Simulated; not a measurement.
## Property card for LiTaO3

LiTaO₃:
```yaml
crystal:
  lattice:
    - [2.56788, 1.48256, 4.59858]
    - [-2.56788, 1.48256, 4.59858]
    - [0.00000, -2.96513, 4.59858]
  atoms:
    - { symbol: Li, position: [0.28265, 0.28265, 0.28265] }
    - { symbol: Li, position: [0.78265, 0.78265, 0.78265] }
    - { symbol: Ta, position: [0.99953, 0.99953, 0.99953] }
    - { symbol: Ta, position: [0.49953, 0.49953, 0.49953] }
    - { symbol: O, position: [0.61584, 0.22504, 0.86513] }
    - { symbol: O, position: [0.22504, 0.86513, 0.61584] }
    - { symbol: O, position: [0.86513, 0.61584, 0.22504] }
    - { symbol: O, position: [0.11584, 0.36513, 0.72504] }
    - { symbol: O, position: [0.72504, 0.11584, 0.36513] }
    - { symbol: O, position: [0.36513, 0.72504, 0.11584] }
```

Space group R3c (No. 161); conventional cell a = b = 5.136 Å, c = 13.796 Å, α = β = 90.00°, γ = 120.00°.

Method: the unnamed program at the r²SCAN level (PAW). Geometry: relaxed at this level of theory. Other levels are named where they apply.

### Cell and energy

```yaml
volume_per_atom: 10.50 Å³
density: 7.46 g/cm³
Formation energy from the elements (no fitted shifts): -2.93 eV/atom
```

### Electronic structure

```yaml
band_gap: 4.36 eV (smallest direct gap 4.39 eV)
valence_band_maximum: off the standard path, at k = (0.146, 0.146, 0.177) in fractions of the reciprocal vectors
conduction_band_minimum: at Γ
Electron effective mass, band 1 of 2 at the edge: 2.9 along x, 0.63 along z (mₑ)
Electron effective mass, band 2 of 2 at the edge: 1.1 along x, 0.63 along z (mₑ)
HSE06 gap on the r²SCAN cell: 5.42 eV
Gap with spin–orbit coupling: 4.23 eV
```

### Mechanics

```yaml
Bulk modulus (Birch–Murnaghan fit): 128 GPa
Pressure derivative B′: 5.4
Elastic constants (relaxed ions, GPa): C11 = 243, C12 = 52.9, C13 = 85.4, C14 = -8.6, C33 = 287, C44 = 97.5
mechanical_stability: stable (all eigenvalues of C positive)
hill_bulk_and_shear_moduli: 134 and 94.1 GPa
Young's modulus: 229 GPa
Poisson's ratio: 0.22
debye_temperature_from_the_elastic_constants: 534 K
Piezoelectric stress constants (proper, relaxed ions, C/m²): e15 = e24 = 2.83, e16 = e21 = -2.06, e22 = 2.06, e33 = 1.69
```

### Dielectric response

```yaml
Electronic dielectric constant ε∞ (DFPT): 4.61 (xx = yy), 4.66 (zz)
Static dielectric constant ε0 (ions relaxed, cell fixed): 39.4 (xx = yy), 34.5 (zz)
Born charges (a third of the trace): Li +1.11, Ta +7.18, O -2.76 e
Largest static χ(2) component: 28 pm/V
```

### Phonons

```yaml
Highest zone-centre frequency (without LO–TO term): 920 cm⁻¹
zone_centre_stability: no imaginary mode at Γ
```

### Charges

```yaml
bader_charges: Li +0.91, Ta +3.05, O -1.32 e
```

Measured values beside these (the calculation is for a static lattice, so differences also hold thermal and zero-point effects unless the basis says static lattice):

| quantity | measured | r²SCAN | basis and source |
|---|---|---|---|
| gap (eV) | 3.93 | 4.36 (4.23 with spin–orbit coupling); HSE06 5.42 | experimental column, as cited; temperature not stated; as given in arXiv:1204.4024 |
| ΔH_f (eV/atom) | -2.94 | -2.93 | room temperature; 298 K; as given in Amanda Wang, Ryan Kingsbury, Matthew McDermott et al., Scientific Reports (2021), doi:10.1038/s41598-021-94550-5 |

Symmetry was held in the r²SCAN relaxation. The run is not spin-polarised. Signs of piezoelectric constants follow the polarity of the cell as given. The references are the lowest solids computed at this level, not always the standard phases (solids in place of the gases). Scalar-relativistic: spin–orbit coupling is off unless named, which matters more the heavier the elements.

Potentials: the earlier of the program's two PAW sets. The files were generated under PBE; for other functionals the program regenerates the frozen cores, and for LDA and PBEsol the local potential too.
